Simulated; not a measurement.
With PBEsol (plane waves, PAW), MgS in the rock salt structure (Fm-3m) relaxes to a = 5.182 Å. Mg has 6 nearest neighbours from 2.59 Å (octahedral); S has 6 nearest neighbours from 2.59 Å (octahedral). Its formation energy from the elements is -1.49 eV/atom, with no fitted shifts.

It is gapped at this level: 2.73 eV (indirect). The valence maximum lies at Γ and the conduction minimum at X (3 equivalent valleys). HSE06 on the same cell gives 3.83 eV. The electron mass is 0.29, 0.29, 0.53 mₑ (principal values).

The bulk modulus is 78.1 GPa. The relaxed-ion elastic constants in GPa are C11 = 153, C12 = 40.9, C44 = 54.2. The elastic constants imply a Debye temperature near 574 K. Perturbation theory gives ε∞ = 5.53. Letting the ions move raises it to ε0 = 14.8. Born charges are Mg +2.31, S -2.31 e. The phonon dispersion is stable (no imaginary branch). Without the LO–TO term the highest mode at Γ lies at 243 cm⁻¹.

Measured, for comparison: a (Å) 5.188 [static lattice; 0 K; as given in Tamar Goldzak, Xiao Wang, Hong-Zhou Ye et al., The Journal of Chemical Physics (2022), arXiv:2208.04865] against 5.182; B₀ (GPa) 81.0 [static lattice; 0 K; as given in Tamar Goldzak, Xiao Wang, Hong-Zhou Ye et al., The Journal of Chemical Physics (2022), arXiv:2208.04865] against 78.1; ω_TO (cm⁻¹) 240 [temperature not stated; as given in Artem Chmeruk, Maribel Núñez-Valdez, Applied Physics A (2023), arXiv:2212.11645] against 243. The calculation is for a static lattice.

Symmetry was held in the PBEsol relaxation. The references are the lowest solids computed at this level, not always the standard phases.

Potentials: the earlier of the program's two PAW sets. The files were generated under PBE; for other functionals the program regenerates the frozen cores, and for LDA and PBEsol the local potential too.
